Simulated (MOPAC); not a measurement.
Input file for MOPAC: PM7 on CH7NO (a complex), monomers drawn apart or pushed together.

```
PM7 1SCF PRECISE CHARGE=0 THREADS=1
CH7NO

O      0.03629895 1     0.48707082 1     0.46075964 1
H     -0.30128015 1     0.52749047 1     1.38019827 1
H     -0.52079858 1    -0.15249446 1     0.00807339 1
C      0.35827981 1    -0.36309156 1     3.63300599 1
N     -0.57654661 1     0.62406307 1     3.08147354 1
H      1.34195627 1    -0.20324257 1     3.19210784 1
H      0.03144634 1    -1.36276419 1     3.34569567 1
H      0.45513351 1    -0.33261924 1     4.72412613 1
H     -0.29664626 1     1.56539396 1     3.33184512 1
H     -1.51100312 1     0.48541107 1     3.44722687 1
```

Output:

```
*******************************************************************************
 **                                                                           **
 **                              MOPAC v23.2.5                                **
 **                                                                           **
 *******************************************************************************
 ** MOPAC's Digital Object Identifier: https://doi.org/10.5281/zenodo.6511958 **
 **                                                                           **
 ** Please cite the open-source release paper for use of this MOPAC version:  **
 ** J. E. Moussa and J. J. P. Stewart (2026)                                  **
 ** MOPAC: An open-source semiempirical molecular orbital program             **
 ** J. Open Source Softw., 11(119), 8025, https://doi.org/10.21105/joss.08025 **
 *******************************************************************************

                              PM7 CALCULATION RESULTS

 *******************************************************************************
 *  PM7        - The PM7 Hamiltonian to be used
 *
 *
 *
 *                 CHARGE ON SYSTEM = 0
 *
 *
 *
 *  PRECISE    - TIGHTER CRITERIA TO BE USED
 *  1SCF       - DO 1 SCF AND THEN STOP
 *  THREADS=1  - MULTI-THREADING NOT USED
 *  T=         - A TIME OF 172800.0 SECONDS REQUESTED
 *  DUMP=N     - RESTART FILE WRITTEN EVERY 7200.0 SECONDS REQUESTED
 *******************************************************************************
PM7 1SCF PRECISE CHARGE=0 THREADS=1
 CH7NO

   ATOM   CHEMICAL          X               Y               Z
  NUMBER   SYMBOL      (ANGSTROMS)     (ANGSTROMS)     (ANGSTROMS)

     1       O          0.03629895  *   0.48707082  *   0.46075964  *
     2       H         -0.30128015  *   0.52749047  *   1.38019827  *
     3       H         -0.52079858  *  -0.15249446  *   0.00807339  *
     4       C          0.35827981  *  -0.36309156  *   3.63300599  *
     5       N         -0.57654661  *   0.62406307  *   3.08147354  *
     6       H          1.34195627  *  -0.20324257  *   3.19210784  *
     7       H          0.03144634  *  -1.36276419  *   3.34569567  *
     8       H          0.45513351  *  -0.33261924  *   4.72412613  *
     9       H         -0.29664626  *   1.56539396  *   3.33184512  *
    10       H         -1.51100312  *   0.48541107  *   3.44722687  *



          CARTESIAN COORDINATES

    NO.       ATOM           X           Y           Z

     1         O          0.0363      0.4871      0.4608
     2         H         -0.3013      0.5275      1.3802
     3         H         -0.5208     -0.1525      0.0081
     4         C          0.3583     -0.3631      3.6330
     5         N         -0.5765      0.6241      3.0815
     6         H          1.3420     -0.2032      3.1921
     7         H          0.0314     -1.3628      3.3457
     8         H          0.4551     -0.3326      4.7241
     9         H         -0.2966      1.5654      3.3318
    10         H         -1.5110      0.4854      3.4472

 General Reference for PM7:
 "Optimization of Parameters for Semiempirical Methods VI: More Modifications to the
 NDDO Approximations and Re-optimization of Parameters", J. J. P. Stewart, J. Mol. Mod., 1:32, 19 (2013)
 https://link.springer.com/article/10.1007/s00894-012-1667-x

           Empirical Formula: C H7 N O  =    10 atoms



      MOLECULAR POINT GROUP   :   C1


      RHF CALCULATION, NO. OF DOUBLY OCCUPIED LEVELS = 11


 -------------------------------------------------------------------------------
 PM7 1SCF PRECISE CHARGE=0 THREADS=1
 CH7NO



     1SCF WAS SPECIFIED, SO BFGS WAS NOT USED
     SCF FIELD WAS ACHIEVED


                              PM7 CALCULATION
                                                       MOPAC v23.2.5 Linux




          FINAL HEAT OF FORMATION =        -65.65796 KCAL/MOL =    -274.71292 KJ/MOL


          COSMO AREA              =         97.41 SQUARE ANGSTROMS
          COSMO VOLUME            =         76.24 CUBIC ANGSTROMS

          IONIZATION POTENTIAL    =         10.263242 EV
          HOMO LUMO ENERGIES (EV) =        -10.263  2.989
          NO. OF FILLED LEVELS    =         11
          MOLECULAR WEIGHT        =         49.0724         POINT GROUP:  C1

          MOLECULAR DIMENSIONS (Angstroms)

            Atom       Atom       Distance
            H     8    H     3     4.81934
            H     9    H     7     2.94042
            H     6    H    10     2.75552


          SCF CALCULATIONS        =          1





   ATOM   CHEMICAL          X               Y               Z
  NUMBER   SYMBOL      (ANGSTROMS)     (ANGSTROMS)     (ANGSTROMS)

     1       O          0.03629895  *   0.48707082  *   0.46075964  *
     2       H         -0.30128015  *   0.52749047  *   1.38019827  *
     3       H         -0.52079858  *  -0.15249446  *   0.00807339  *
     4       C          0.35827981  *  -0.36309156  *   3.63300599  *
     5       N         -0.57654661  *   0.62406307  *   3.08147354  *
     6       H          1.34195627  *  -0.20324257  *   3.19210784  *
     7       H          0.03144634  *  -1.36276419  *   3.34569567  *
     8       H          0.45513351  *  -0.33261924  *   4.72412613  *
     9       H         -0.29664626  *   1.56539396  *   3.33184512  *
    10       H         -1.51100312  *   0.48541107  *   3.44722687  *

                             CARTESIAN COORDINATES

   1    O        0.036298950     0.487070820     0.460759640
   2    H       -0.301280150     0.527490470     1.380198270
   3    H       -0.520798580    -0.152494460     0.008073390
   4    C        0.358279810    -0.363091560     3.633005990
   5    N       -0.576546610     0.624063070     3.081473540
   6    H        1.341956270    -0.203242570     3.192107840
   7    H        0.031446340    -1.362764190     3.345695670
   8    H        0.455133510    -0.332619240     4.724126130
   9    H       -0.296646260     1.565393960     3.331845120
  10    H       -1.511003120     0.485411070     3.447226870


           Empirical Formula: C H7 N O  =    10 atoms



      MOLECULAR POINT GROUP   :   C1


                  EIGENVALUES
 -36.17151 -27.83601 -24.21900 -17.67027 -16.81261 -15.95968 -14.66246 -13.20248
 -13.03088 -10.94619 -10.26324   2.98859   4.96795   5.12925   5.31998   5.67460
   6.23297   6.36777   7.80779


              NET ATOMIC CHARGES AND DIPOLE CONTRIBUTIONS

  ATOM NO.   TYPE          CHARGE      No. of ELECS.   s-Pop       p-Pop
    1          O          -0.734318        6.7343     1.82064     4.91368
    2          H           0.369224        0.6308     0.63078
    3          H           0.317954        0.6820     0.68205
    4          C          -0.284108        4.2841     1.05494     3.22916
    5          N          -0.599080        5.5991     1.63143     3.96765
    6          H           0.162494        0.8375     0.83751
    7          H           0.150344        0.8497     0.84966
    8          H           0.122387        0.8776     0.87761
    9          H           0.250855        0.7491     0.74914
   10          H           0.244246        0.7558     0.75575
 DIPOLE           X         Y         Z       TOTAL
 POINT-CHG.    -1.080    -1.198     2.754     3.191
 HYBRID        -0.457     0.158     0.956     1.071
 SUM           -1.537    -1.040     3.710     4.148


          ATOMIC ORBITAL ELECTRON POPULATIONS

     Atom    s        px        py        pz
    1  O   1.82064   1.70087   1.73342   1.47939
    2  H   0.63078
    3  H   0.68205
    4  C   1.05494   1.07115   1.04702   1.11100
    5  N   1.63143   1.16211   1.16942   1.63612
    6  H   0.83751
    7  H   0.84966
    8  H   0.87761
    9  H   0.74914
   10  H   0.75575

 **********************
 *                    *
 * JOB ENDED NORMALLY *
 *                    *
 **********************




 == MOPAC DONE ==
```

The run finished.

Cost: very roughly 0.04 core-seconds.
